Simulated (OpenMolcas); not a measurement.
**C2H5N (N-methylmethanimine) at KT3/def2-TZVPD (RICD fitting)**

Aim: a single-point energy of C2H5N (N-methylmethanimine). 

Program for the calculation: OpenMolcas 26.06.

9 further runs of the same task are left out: 9 set aside as unsound or not needed.

### Step 1. The system as given

The species is C2H5N (8 atoms), meant as a singlet with charge 0. SMILES: `C=NC`. The shape is that of a PBE0-D4/def2-TZVP optimisation.

Bond lengths: C1–N2 1.257 Å, N2–C3 1.439 Å, C1–H4 1.100 Å, C1–H5 1.090 Å, C3–H6 1.100 Å, C3–H7 1.093 Å, C3–H8 1.093 Å. Angles: C1–N2–C3 117.9°, N2–C1–H4 123.2°, N2–C1–H5 119.4°, N2–C3–H6 113.7°, N2–C3–H7 109.0°, N2–C3–H8 109.1°, H4–C1–H5 117.3°, H6–C3–H7 109.1°, H6–C3–H8 109.1°, H7–C3–H8 106.7°.

### Step 2. A single-point energy at KT3/def2-TZVPD (RICD fitting)

Contents of coord.xyz:

```xyz
8

C     -0.710300     0.748600    -0.789300
N      0.446000     0.313400    -0.558400
C      0.623700    -0.564000     0.568100
H     -1.585200     0.492200    -0.173900
H     -0.872600     1.413800    -1.636900
H     -0.302900    -0.759200     1.127700
H      1.036200    -1.514100     0.218000
H      1.365100    -0.130600     1.244700
```

Contents of job.input:

```
* C2H5N Kohn-Sham DFT

&gateway
  baslib = $CurrDir
  coord = coord.xyz
  basis = def2-TZVPD
  group = NoSym
  ricd

&seward

&scf
  ksdft = KT3
  thresholds = 1e-11 1e-08 1e-08 1e-07
  prorbitals = 1 1
```

The basis set def2-TZVPD is read from a file made from the Basis Set Exchange's data (not shown).

The run is started by

```bash
$ export MOLCAS_MEM=1860
$ pymolcas job.input > job.log
```

**Question.** What will come out? Wanted: total energy; dipole moment; HOMO energy; LUMO energy; HOMO–LUMO gap.

**Answer.** As computed:

Level: KT3/def2-TZVPD (RICD fitting).

| quantity | value |
| --- | --- |
| total energy | -136.09927 Eh |
| dipole moment | 1.38 D |
| HOMO energy | -6.12 eV |
| LUMO energy | -1.43 eV |
| HOMO–LUMO gap | 4.69 eV |

Mulliken charges run from -0.34 on C3 to +0.17 on H4; in a basis this large or diffuse they mean little. The measured dipole moment is 1.53 D (NIST CCCBDB); the computed value is 0.15 D (10 %) too low.

**Sources of the measured values.**

From NIST CCCBDB, for the gas: dipole moment 1.53 D.

The OpenMolcas run behind this (8 atoms in its input) needed 22 s of wall time on one thread of Arm Neoverse V1. The host was shared, so the time is rough.
